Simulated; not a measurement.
Problem. BaTiO3 in space group P4mm (No. 99; Ba on 1b, Ti on 1a, O on 2c, O on 1a) is relaxed with plane-wave PAW LDA. What lattice parameters of the conventional cell result?

Solution. a = 3.927 Å, c = 3.975 Å.

Problem. Give the free coordinates with the occupied sites.

Solution. In one choice of origin and axes:

| atom | site | symmetry | x | y | z |
|---|---|---|---|---|---|
| Ba | 1b | 4mm | 0.5000 | 0.5000 | 0.5795 |
| Ti | 1a | 4mm | 0.0000 | 0.0000 | 0.0917 |
| O | 2c | 2mm. | 0.0000 | 0.5000 | 0.0651 |
| O | 1a | 4mm | 0.0000 | 0.0000 | 0.5585 |

Problem. Is it a metal or does it have a gap at this level?

Solution. A gap of 1.85 eV, indirect.

Measured, for comparison: gap (eV) 3.26 [optical gap; temperature not stated; as given in Jiangang He, Cesare Franchini, Journal of Physics Condensed Matter (2017), arXiv:1706.08159] against 1.85 (no spin–orbit coupling). The calculation is for a static lattice.

The cell was relaxed with LDA under the symmetry of its start. At this level the phase is dynamically unstable (imaginary phonons). The run is not spin-polarised. Scalar-relativistic: spin–orbit coupling is off unless named, which matters more the heavier the elements.

Potentials: the earlier of the program's two PAW sets. The files were generated under PBE; for other functionals the program regenerates the frozen cores, and for LDA and PBEsol the local potential too.
